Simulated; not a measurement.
We consider 1T (CdI2-type) HfS2, described by r²SCAN (plane waves, PAW).

Run with plane-wave cutoff 600 eV, 12×12×6 k mesh (along the axes of the cell as run), scalar-relativistic PAW data made under PBE.

Cell (measured lattice):

HfS2 is modelled in the trigonal space group P-3m1 (No. 164), the CdI2 type structure, Pearson symbol hP3. Lattice parameters: a = b = 3.635 Å, c = 5.837 Å, α = β = 90.00°, γ = 120.00°. Hf on 1a has 6 S at 2.541 Å (octahedral). S on 2d has 3 Hf at 2.541 Å (trigonal pyramidal). (Neighbours: up to the widest gap in distance over summed covalent radii, below 1.35, at either atom; cation-cation and far metal-metal contacts left out.)

Question: Predict the Voigt–Reuss–Hill shear modulus (Hill average), Voigt–Reuss–Hill bulk modulus, elastic constant C13, elastic constant C66, elastic constant C11, elastic constant C12, elastic constant C33 and elastic constant C44.

Answer: 
- Voigt–Reuss–Hill shear modulus (Hill average) = 28.1 GPa
- Voigt–Reuss–Hill bulk modulus = 42.0 GPa
- elastic constant C13 = 11.1 GPa
- elastic constant C66 = 62.1 GPa
- elastic constant C11 = 154 GPa
- elastic constant C12 = 30.1 GPa
- elastic constant C33 = 41.9 GPa
- elastic constant C44 = 11.0 GPa

Measured, for comparison: elastic constant C33 39.4 GPa (temperature not stated, no zero-point or thermal correction; as tabulated in Björkman et al. (2012), arXiv:1206.3542). Computed (rounded) less measured: elastic constant C33 +6 %. A static lattice is as a rule a little smaller and stiffer than an uncorrected measurement, which narrows the difference in the elastic constant C33 and would widen misses of the other sign.

Note: the cell isn't this level's own, so it is under some stress, which shifts stiffness and frequencies.

Elastic constants are with the ions relaxed.

Spin–orbit coupling is not included.
